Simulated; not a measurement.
Zinc-blende AgI (metastable phase), treated with r²SCAN0 (plane waves, PAW).

Numerical settings: plane-wave cutoff 520 eV, 8×8×8 k mesh, Fermi–Dirac smearing 0.01 eV, no spin polarisation, scalar-relativistic PAW data made under PBE.

Computed points:

| V (Å³/atom) | E − E_lowest (meV/atom) |
|---|---|
| 33.716 | 11.00 |
| 34.826 | 1.89 |
| 35.432 | 0.00 |
| 36.612 | 1.62 |
| 37.505 | 6.81 |

Fit the third-order Birch–Murnaghan equation and give B0 and B′.

V0 = 35.725 Å³/atom, B0 = 28.1 GPa, B′ = 5.3 (fit to the energies at full precision).

Measured, for comparison: equilibrium volume per atom 34.31 Å³/atom (temperature not stated, no zero-point or thermal correction; as tabulated in Jana et al. (2018), arXiv:1803.03840). Computed (rounded) less measured: equilibrium volume per atom +4.1 %.

Spin–orbit coupling is not included.

The computed numbers hold no vibrational or temperature effects.
